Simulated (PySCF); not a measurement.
**B2PLYP/STO-6G run of [PH4]+ (phosphonium)**

What is the vertical ionisation energy of [PH4]+ (phosphonium) at B2PLYP/STO-6G? The job is set up through a Python script.

The results are computed with PySCF 2.14.0.

15 further runs of the same task are left out: 2 that didn't finish, 13 set aside as unsound or not needed.

### Step 1. Starting point

[PH4]+ has 5 atoms, charge +1, and is taken as a singlet. SMILES: `[PH4+]`. Geometry: relaxed at GFN2-xTB.

Bond lengths: P1–H2 1.375 Å, P1–H3 1.375 Å, P1–H4 1.375 Å, P1–H5 1.375 Å. Angles: H2–P1–H3 109.5°, H2–P1–H4 109.5°, H2–P1–H5 109.5°, H3–P1–H4 109.5°, H3–P1–H5 109.5°, H4–P1–H5 109.5°.

### Step 2. The energy at B2PLYP/STO-6G

File calc.py:

```python
# phosphonium
from pyscf import gto, dft, mp

mol = gto.Mole()
mol.atom = '''
P       -0.000020       0.000000       0.000050
H        1.357460      -0.061330       0.210450
H       -0.617320      -1.016050       0.691010
H       -0.261860      -0.133750      -1.343340
H       -0.478250       1.211140       0.441830
'''
mol.basis = 'sto-6g'
mol.max_memory = 1860
mol.charge = 1
mol.spin = 0
mol.verbose = 4
mol.build()

myscf = dft.RKS(mol, xc='0.53*HF + 0.47*B88, 0.73*LYP')
myscf.grids.level = 5
myscf.conv_tol = 1e-10
myscf.kernel()
if not myscf.converged:
    myscf = myscf.newton().run(myscf.mo_coeff, myscf.mo_occ)

pt = mp.MP2(myscf, frozen=5).run()
e_tot = myscf.e_tot + 0.27 * pt.e_corr
print('PT2 part  %.8f' % (0.27 * pt.e_corr))
print('E = %.10f Eh' % e_tot)
```

On the command line:

```bash
$ OMP_NUM_THREADS=1 python calc.py
```

The program printed:

```text
PySCF version 2.14.0

[INPUT] num. atoms = 5
[INPUT] num. electrons = 18
[INPUT] charge = 1
[INPUT] spin (= nelec alpha-beta = 2S) = 0
[INPUT] symmetry False subgroup None
[INPUT] Mole.unit = angstrom
[INPUT] Symbol           X                Y                Z      unit          X                Y                Z       unit  Magmom
[INPUT]  1 P     -0.000020000000   0.000000000000   0.000050000000 AA   -0.000037794522   0.000000000000   0.000094486306 Bohr   0.0
[INPUT]  2 H      1.357460000000  -0.061330000000   0.210450000000 AA    2.565227625052  -0.115896903220   0.397692862915 Bohr   0.0
[INPUT]  3 H     -0.617320000000  -1.016050000000   0.691010000000 AA   -1.166565731217  -1.920056228864   1.305819649336 Bohr   0.0
[INPUT]  4 H     -0.261860000000  -0.133750000000  -1.343340000000 AA   -0.494843682979  -0.252750869161  -2.538544692173 Bohr   0.0
[INPUT]  5 H     -0.478250000000   1.211140000000   0.441830000000 AA   -0.903761519073   2.288722898506   0.834937693617 Bohr   0.0

nuclear repulsion = 24.5037951548301
number of shells = 9
number of NR pGTOs = 78
number of NR cGTOs = 13
basis = sto-6g
ecp = {}

******** <class 'pyscf.dft.rks.RKS'> ********
method = RKS
initial guess = minao
damping factor = 0
level_shift factor = 0
DIIS = <class 'pyscf.scf.diis.CDIIS'>
diis_start_cycle = 1
diis_space = 8
diis_damp = 0
SCF conv_tol = 1e-10
SCF conv_tol_grad = None
SCF max_cycles = 50
direct_scf = True
direct_scf_tol = 1e-13
XC library pyscf.dft.libxc version 7.0.0
    S. Lehtola, C. Steigemann, M. J.T. Oliveira, and M. A.L. Marques.,  SoftwareX 7, 1–5 (2018)
XC functionals = 0.53*HF + 0.47*B88, 0.73*LYP
    A. D. Becke.,  Phys. Rev. A 38, 3098 (1988)
    C. Lee, W. Yang, and R. G. Parr.,  Phys. Rev. B 37, 785 (1988)
    B. Miehlich, A. Savin, H. Stoll, and H. Preuss.,  Chem. Phys. Lett. 157, 200 (1989)
radial grids:
    Treutler-Ahlrichs [JCP 102, 346 (1995); DOI:10.1063/1.469408] (M4) radial grids

becke partition: Becke, JCP 88, 2547 (1988); DOI:10.1063/1.454033
pruning grids: <function nwchem_prune>
grids dens level: 5
symmetrized grids: False
atomic radii adjust function: <function treutler_atomic_radii_adjust>
small_rho_cutoff = 0
Set gradient conv threshold to 1e-05
Initial guess from minao.
tot grids = 137752
init E= -342.102716107589
  HOMO = -0.440935484314595  LUMO = 0.276358299767799  gap/eV = 19.51856
cycle= 1 E= -342.105931470747  delta_E= -0.00322  |g|= 0.169  |ddm|= 2.05
  HOMO = -0.776174536263994  LUMO = 0.027596544169301  gap/eV = 21.87173
cycle= 2 E= -342.116174350694  delta_E= -0.0102  |g|= 0.0623  |ddm|= 0.383
  HOMO = -0.756858618231329  LUMO = 0.0413562657741114  gap/eV = 21.72053
cycle= 3 E= -342.117561723735  delta_E= -0.00139  |g|= 0.00127  |ddm|= 0.0986
  HOMO = -0.756776737807139  LUMO = 0.0416614445092756  gap/eV = 21.72661
cycle= 4 E= -342.117562424126  delta_E= -7e-07  |g|= 0.000105  |ddm|= 0.00266
  HOMO = -0.756788467991233  LUMO = 0.0416703885752952  gap/eV = 21.72717
cycle= 5 E= -342.117562430541  delta_E= -6.41e-09  |g|= 1.07e-06  |ddm|= 0.000277
  HOMO = -0.756788108380162  LUMO = 0.0416706639831112  gap/eV = 21.72717
cycle= 6 E= -342.117562430541  delta_E=    0  |g|= 8.07e-09  |ddm|= 1.92e-06
  HOMO = -0.756788111553451  LUMO = 0.0416706656119044  gap/eV = 21.72717
Extra cycle  E= -342.117562430541  delta_E= 5.68e-14  |g|= 2.26e-09  |ddm|= 1.66e-08
converged SCF energy = -342.117562430541

******** <class 'pyscf.mp.mp2.RMP2'> ********
nocc = 4, nmo = 8
frozen orbitals 5
E(RMP2) = -342.176518712335  E_corr = -0.0589562817943427
E(SCS-RMP2) = -342.187604804949  E_corr = -0.0700423744079405
E_corr(same-spin) = -0.000813650475312309
E_corr(oppo-spin) = -0.0581426313190304
PT2 part  -0.01591820
E = -342.1334806266 Eh
```

It took 1.8 s on 1 thread of Arm Neoverse V1, shared host; peak memory 0.2 GiB.

### Step 3. Doublet [PH4]2+, same level

File input.py:

```python
from pyscf import gto, dft, mp

molecule = gto.M(
    atom=[
    ('P', (-0.000020, -0.000000, 0.000050)),
    ('H', (1.357460, -0.061330, 0.210450)),
    ('H', (-0.617320, -1.016050, 0.691010)),
    ('H', (-0.261860, -0.133750, -1.343340)),
    ('H', (-0.478250, 1.211140, 0.441830)),
],
    charge=2,
    spin=1,
    verbose=4,
    basis='sto-6g',
    max_memory=1860,
)

mf = dft.UKS(molecule, xc='0.53*HF + 0.47*B88, 0.73*LYP')
mf.grids.level = 5
mf.conv_tol = 1e-10
mf.kernel()
if not mf.converged:
    mf = mf.newton().run(mf.mo_coeff, mf.mo_occ)

pt = mp.MP2(mf, frozen=5).run()
energy = mf.e_tot + 0.27 * pt.e_corr
print('PT2 part  %.8f' % (0.27 * pt.e_corr))
print('E(%s) = %.9f' % ('B2PLYP', energy))
```

On the command line:

```bash
$ OMP_NUM_THREADS=1 python input.py
```

The program printed:

```text
PySCF version 2.14.0

[INPUT] num. atoms = 5
[INPUT] num. electrons = 17
[INPUT] charge = 2
[INPUT] spin (= nelec alpha-beta = 2S) = 1
[INPUT] symmetry False subgroup None
[INPUT] Mole.unit = angstrom
[INPUT] Symbol           X                Y                Z      unit          X                Y                Z       unit  Magmom
[INPUT]  1 P     -0.000020000000   0.000000000000   0.000050000000 AA   -0.000037794522   0.000000000000   0.000094486306 Bohr   0.0
[INPUT]  2 H      1.357460000000  -0.061330000000   0.210450000000 AA    2.565227625052  -0.115896903220   0.397692862915 Bohr   0.0
[INPUT]  3 H     -0.617320000000  -1.016050000000   0.691010000000 AA   -1.166565731217  -1.920056228864   1.305819649336 Bohr   0.0
[INPUT]  4 H     -0.261860000000  -0.133750000000  -1.343340000000 AA   -0.494843682979  -0.252750869161  -2.538544692173 Bohr   0.0
[INPUT]  5 H     -0.478250000000   1.211140000000   0.441830000000 AA   -0.903761519073   2.288722898506   0.834937693617 Bohr   0.0

nuclear repulsion = 24.5037951548301
number of shells = 9
number of NR pGTOs = 78
number of NR cGTOs = 13
basis = sto-6g
ecp = {}

******** <class 'pyscf.dft.uks.UKS'> ********
method = UKS
initial guess = minao
damping factor = 0
level_shift factor = 0
DIIS = <class 'pyscf.scf.diis.CDIIS'>
diis_start_cycle = 1
diis_space = 8
diis_damp = 0
SCF conv_tol = 1e-10
SCF conv_tol_grad = None
SCF max_cycles = 50
direct_scf = True
direct_scf_tol = 1e-13
number electrons alpha = 9  beta = 8
XC library pyscf.dft.libxc version 7.0.0
    S. Lehtola, C. Steigemann, M. J.T. Oliveira, and M. A.L. Marques.,  SoftwareX 7, 1–5 (2018)
XC functionals = 0.53*HF + 0.47*B88, 0.73*LYP
    A. D. Becke.,  Phys. Rev. A 38, 3098 (1988)
    C. Lee, W. Yang, and R. G. Parr.,  Phys. Rev. B 37, 785 (1988)
    B. Miehlich, A. Savin, H. Stoll, and H. Preuss.,  Chem. Phys. Lett. 157, 200 (1989)
radial grids:
    Treutler-Ahlrichs [JCP 102, 346 (1995); DOI:10.1063/1.469408] (M4) radial grids

becke partition: Becke, JCP 88, 2547 (1988); DOI:10.1063/1.454033
pruning grids: <function nwchem_prune>
grids dens level: 5
symmetrized grids: False
atomic radii adjust function: <function treutler_atomic_radii_adjust>
small_rho_cutoff = 0
Set gradient conv threshold to 1e-05
tot grids = 137752
init E= -342.102716107589
[... the frontier-level lines of each cycle are left out ...]



cycle= 1 E= -341.243790971518  delta_E= 0.859  |g|= 0.222  |ddm|= 1.54
cycle= 2 E= -341.284004284998  delta_E= -0.0402  |g|= 0.0656  |ddm|= 0.51
cycle= 3 E= -341.287247702902  delta_E= -0.00324  |g|= 0.0075  |ddm|= 0.109
cycle= 4 E= -341.287353734032  delta_E= -0.000106  |g|= 0.00246  |ddm|= 0.0225
cycle= 5 E= -341.287366843109  delta_E= -1.31e-05  |g|= 0.000408  |ddm|= 0.0102
cycle= 6 E= -341.287367196515  delta_E= -3.53e-07  |g|= 0.000123  |ddm|= 0.00144
cycle= 7 E= -341.287367234646  delta_E= -3.81e-08  |g|= 3.39e-05  |ddm|= 0.000494
cycle= 8 E= -341.287367240641  delta_E= -6e-09  |g|= 1.79e-05  |ddm|= 0.000186
cycle= 9 E= -341.28736724422  delta_E= -3.58e-09  |g|= 1.77e-05  |ddm|= 0.000124
cycle= 10 E= -341.287367244839  delta_E= -6.19e-10  |g|= 1.77e-05  |ddm|= 2.16e-05
[... cycles 11 to 40 left out ...]
cycle= 41 E= -341.287368388817  delta_E= -1.87e-09  |g|= 3.97e-06  |ddm|= 0.000622
cycle= 42 E= -341.28736839118  delta_E= -2.36e-09  |g|= 3.96e-06  |ddm|= 0.000604
cycle= 43 E= -341.287368392292  delta_E= -1.11e-09  |g|= 3.95e-06  |ddm|= 0.000343
cycle= 44 E= -341.287368393045  delta_E= -7.52e-10  |g|= 3.95e-06  |ddm|= 0.000239
cycle= 45 E= -341.287368393572  delta_E= -5.27e-10  |g|= 3.95e-06  |ddm|= 0.000173
cycle= 46 E= -341.287368393893  delta_E= -3.21e-10  |g|= 3.95e-06  |ddm|= 0.000117
cycle= 47 E= -341.287368394648  delta_E= -7.55e-10  |g|= 3.95e-06  |ddm|= 0.000246
cycle= 48 E= -341.287368396028  delta_E= -1.38e-09  |g|= 3.95e-06  |ddm|= 0.000418
cycle= 49 E= -341.287368397617  delta_E= -1.59e-09  |g|= 3.94e-06  |ddm|= 0.0005
cycle= 50 E= -341.287368396836  delta_E= 7.81e-10  |g|= 3.93e-06  |ddm|= 0.000262
SCF not converged.
SCF energy = -341.287368396836 after 50 cycles  <S^2> = 0.76002831  2S+1 = 2.0100033

******** <class 'pyscf.soscf.newton_ah.SecondOrderUKS'> ********
method = SecondOrderUKS
initial guess = minao
damping factor = 0
level_shift factor = 0
DIIS = <class 'pyscf.scf.diis.CDIIS'>
diis_start_cycle = 1
diis_space = 8
diis_damp = 0
SCF conv_tol = 1e-10
SCF conv_tol_grad = None
SCF max_cycles = 50
direct_scf = True
direct_scf_tol = 1e-13
number electrons alpha = 9  beta = 8
XC library pyscf.dft.libxc version 7.0.0
    S. Lehtola, C. Steigemann, M. J.T. Oliveira, and M. A.L. Marques.,  SoftwareX 7, 1–5 (2018)
XC functionals = 0.53*HF + 0.47*B88, 0.73*LYP
    A. D. Becke.,  Phys. Rev. A 38, 3098 (1988)
    C. Lee, W. Yang, and R. G. Parr.,  Phys. Rev. B 37, 785 (1988)
    B. Miehlich, A. Savin, H. Stoll, and H. Preuss.,  Chem. Phys. Lett. 157, 200 (1989)
radial grids:
    Treutler-Ahlrichs [JCP 102, 346 (1995); DOI:10.1063/1.469408] (M4) radial grids

becke partition: Becke, JCP 88, 2547 (1988); DOI:10.1063/1.454033
pruning grids: <function nwchem_prune>
grids dens level: 5
symmetrized grids: False
atomic radii adjust function: <function treutler_atomic_radii_adjust>
small_rho_cutoff = 0
******** <class 'pyscf.dft.uks.UKS'> Newton solver flags ********
SCF tol = 1e-10
conv_tol_grad = None
max. SCF cycles = 50
direct_scf = True
direct_scf_tol = 1e-13
max_cycle_inner = 12
max_stepsize = 0.05
ah_start_tol = 1e+09
ah_level_shift = 0
ah_conv_tol = 1e-12
ah_lindep = 1e-14
ah_start_cycle = 1
ah_max_cycle = 40
ah_grad_trust_region = 2.5
kf_interval = 4
kf_trust_region = 5
canonicalization = True
Set conv_tol_grad to 1e-05
Initial guess E= -341.287368396836  |g|= 3.93414e-06
macro= 0  E= -341.287368463763  delta_E= -6.69274e-08  |g|= 3.93414e-06  1 KF 6 JK
macro= 1  E= -341.287368556755  delta_E= -9.2992e-08  |g|= 2.36112e-05  2 KF 8 JK
macro= 2  E= -341.287368558541  delta_E= -1.78602e-09  |g|= 5.49421e-06  1 KF 8 JK
macro= 3  E= -341.287368568543  delta_E= -1.00016e-08  |g|= 9.94466e-06  1 KF 5 JK
macro= 4  E= -341.287368568635  delta_E= -9.26548e-11  |g|= 8.06006e-06  1 KF 3 JK
Canonicalize SCF orbitals
macro X = 5  E=-341.287368568635  |g|= 8.06006e-06  total 7 KF 36 JK
converged SCF energy = -341.287368568635  <S^2> = 0.76027909  2S+1 = 2.0102528

******** <class 'pyscf.mp.ump2.UMP2'> ********
nocc = (np.int64(4), np.int64(3)), nmo = (8, 8)
frozen orbitals 5
E(UMP2) = -341.339092029811  E_corr = -0.0517234611756926
E(SCS-UMP2) = -341.347923339284  E_corr = -0.0605547706482239
E_corr(same-spin) = -0.0017462108799314
E_corr(oppo-spin) = -0.0499772502957612
PT2 part  -0.01396533
E(B2PLYP) = -341.301333903
```

It took 16 s on 1 thread of Arm Neoverse V1, shared host; peak memory 0.4 GiB.

### Step 4. Outcome

Level: B2PLYP/STO-6G, 5 core orbitals frozen.

| quantity | value |
| --- | --- |
| singlet [PH4]+: total energy | -342.13348 Eh |
| singlet [PH4]+: HOMO energy (SCF part's orbitals) | -20.59 eV |
| singlet [PH4]+: LUMO energy (SCF part's orbitals) | 1.13 eV |
| singlet [PH4]+: HOMO–LUMO gap (SCF part's orbitals) | 21.73 eV |
| doublet [PH4]2+: total energy | -341.30133 Eh |
| doublet [PH4]2+: HOMO energy (SCF part's orbitals) (highest over α and β) | -29.37 eV |
| doublet [PH4]2+: LUMO energy (SCF part's orbitals) (lowest over α and β) | -24.54 eV |
| doublet [PH4]2+: ⟨S²⟩ | 0.760 |
| vertical ionisation energy (to the doublet dication) | 22.644 eV |

Removing an electron at fixed nuclei costs 22.64 eV (2185 kJ/mol). −ε(HOMO) before ionisation, 20.59 eV, is 2.05 eV below this ionisation energy. In a minimal basis such a difference can be off by several eV, whatever the method. Mulliken charges (singlet [PH4]+) run from +0.09 on H2 to +0.65 on P1; they depend strongly on the basis.
